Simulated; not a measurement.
# MgF (doublet): trial inputs and their diagnosis at distance F1–Mg2 = 1.933 Å

4 inputs are run for MgF (doublet) as typed; the log has to tell whether the result can be used and what must change.

Method: the settings change from run to run; program: unnamed code, Gaussian basis.

28 further runs of the same task are left out: 14 for a known fault of the program, 9 that didn't finish, 5 set aside as unsound or not needed. Runs told in other sessions of the task aren't counted.

## Step 1: What is computed

The geometry derives from a PBE0/def2-TZVP stationary point (not a proven minimum). One bond is set to the value named and the two fragments are kept rigid.

2 atoms, charge 0, spin multiplicity 2.

Atoms are counted from 1 here; the program's logs count them from 0.

Bond lengths: F1–Mg2 1.933 Å.

## Step 2: Try 1

Input file in.yaml:

```yaml
crystal:
  periodic: [false, false, false]
  atoms:
    - {symbol: F, position_ang: [0.000000, 0.000000, 0.000000]}
    - {symbol: Mg, position_ang: [0.000000, 0.000000, 1.933000]}
basis:
  gaussian: {orbitals: "6-31G*", point_charges: [{charge: 0.50, position_ang: [4.697, 0.871, 0.705]}]}
magnetization: {spin_polarized: false, initial_magnetization: 1}
correlation: {method: fic_mrcisd_q, electrons: all, active_space: {window: {electrons: 27, orbitals: 14}}}
```

Command:

```
$ dft run in.yaml --threads 1 --pin off --events-out ev --progress --plain --max-ram 2393MiB
```

What it wrote:

```text
Functional definition: HF
  name "HF"
  cite "Fock, Z. Phys. 61, 126 (1930) doi:10.1007/BF01340294"
  parent pbe
  exchange = exact_x
  correlation = 0
262 factors; integrals over basis functions are off by at most 3.4e-4 eV
mean field evaluation 1: about -8135.6354 eV, gradient 3.3e1 eV
mean field evaluation 2: about -8135.6484 eV, gradient 3.3e1 eV
mean field evaluation 4: about -8138.1271 eV, gradient 1.2e0 eV
mean field evaluation 8: about -8138.1574 eV, gradient 1.3e-3 eV
mean field -8138.15743701 eV, -299.0717695689 hartree, gradient 4.4e-6 eV, S^2 0.750000; 0 other end points of the search recorded, 0 dependent functions left out
reference -8138.15743701 eV, -299.0717695689 hartree; 11, 10 occupied and 23, 24 virtual orbitals, 262 factors
Error: 27 electrons in 14 orbitals form no window around the highest filled level of the reference
```

Run time: 0.12 s. Hardware: 1 thread of INTEL XEON PLATINUM 8581C at 2.30GHz, shared host.

What is wrong: The run stopped with an error. The active window can't be built from these electrons and orbitals. To mend it, choose counts that fit the spin, the electrons and the basis.

## Step 3: Try 2

Input file in.yaml:

```yaml
crystal:
  periodic: [false, false, false]
  atoms:
    - {symbol: F, position_ang: [0.000000, 0.000000, 0.000000]}
    - {symbol: Mg, position_ang: [0.000000, 0.000000, 1.933000]}
basis:
  gaussian: {orbitals: 6-31G}
magnetization: {spin_polarized: false, initial_magnetization: 1}
correlation: {active_space: {window: {electrons: 3, orbitals: 3}, states: [{multiplicity: 2, weights: [0]}]}}
```

Launched as before.

What it wrote:

```text
Error: set 0 asks for 1 states and needs as many positive weights; it has [0.0]
```

It took 0.03 s on 1 thread of INTEL XEON PLATINUM 8581C at 2.30GHz, shared host.

**Diagnosis.** The run was refused. The list of states asked for (weights, spin or count) can't be met. To mend it, mend what the message names.

## Step 4: Try 3

Input file in.yaml:

```yaml
crystal:
  periodic: [false, false, false]
  atoms:
    - {symbol: F, position_ang: [0.000000, 0.000000, 0.000000]}
    - {symbol: Mg, position_ang: [0.000000, 0.000000, 1.933000]}
basis:
  gaussian: {orbitals: 6-31G}
magnetization: {spin_polarized: false, initial_magnetization: 1}
correlation: {method: sc_nevpt2, electrons: outside_noble_gas}
```

Launched as before.

What it wrote:

```text
Error: this correlation method needs an active space: name one as the reference
```

Wall time 0.03 s (1 thread of INTEL XEON PLATINUM 8581C at 2.30GHz, shared host).

Diagnosis: The run was refused. This method needs an active space and has none. Cure: add an active_space block.

## Step 5: Try 4

Input file in.yaml:

```yaml
crystal:
  periodic: [false, false, false]
  atoms:
    - {symbol: F, position_ang: [0.000000, 0.000000, 0.000000]}
    - {symbol: Mg, position_ang: [0.000000, 0.000000, 1.933000]}
basis:
  gaussian: {orbitals: STO-3G}
magnetization: {spin_polarized: false, initial_magnetization: 1}
hamiltonian: {xc: r2scan}
correlation: {method: sc_nevpt2, electrons: outside_noble_gas, active_space: {window: {electrons: 3, orbitals: 3}}}
```

The command is unchanged.

What it wrote:

```text
Error: invalid value for `correlation.active_space`: it starts from restricted Hartree–Fock orbitals; set hamiltonian.xc: hf without magnetization.spin_polarized
```

Wall time 0.03 s (1 thread of INTEL XEON PLATINUM 8581C at 2.30GHz, shared host).

Diagnosis: The run was refused. An active space is asked on a functional's orbitals. To mend it, start from Hartree-Fock.

## Step 6: How the runs ended

```csv
try,level,ended,cause,time
1,"MRCISD+Q(27,14)/6-31G*",stopped by an error,the active window can't be built from these electrons and orbitals,0.12 s
2,"CASSCF(3,3)/6-31G",refused,"the list of states asked for (weights, spin or count) can't be met",0.03 s
3,'sc_nevpt2'/6-31G,refused,this method needs an active space and has none,0.03 s
4,"NEVPT2(3,3)/STO-3G",refused,an active space is asked on a functional's orbitals,0.03 s
```

1 stopped by an error, 3 refused.

Hardware for the timed run behind this: one thread of Intel Xeon Platinum 8581C. The machine was shared with other jobs. The program was a development build.
